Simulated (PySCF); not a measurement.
## Working out the ionisation energy of O

O [He] 2s2 2p4 (3P) → O⁺ [He] 2s2 2p3 (4S). Calculation: PySCF 2.14, in dyall-acv3z (15s9p4d2f, 76 functions); the spin-free X2C one-electron Hamiltonian (Gaussian nucleus). Frozen: 1s2; the 19 highest virtual orbitals dropped. Energies in hartree (1 hartree = 27.21139 eV):

```tsv
part	O (lower)	O⁺ (upper)
UHF	-74.871072	-74.429697
CCSD correlation	-0.167071	-0.117348
(T)	-0.003599	-0.001780
```

Question: What does Hartree-Fock give?

Answer: (-74.429697) − (-74.871072) = 0.441375 hartree = 12.010 eV.

Question: What do CCSD and CCSD(T) give?

Answer: The CCSD correlation energies differ by 0.049723 hartree = 1.353 eV and the triples by 0.001819 hartree = 0.049 eV, so CCSD gives 13.363 eV and CCSD(T) 13.412 eV.

Measured between the centres of the two terms (NIST): 13.608 eV, so CCSD(T) (valence) is off by -0.196 eV.

What remains against the reference includes basis incompleteness, the frozen core and higher excitations.
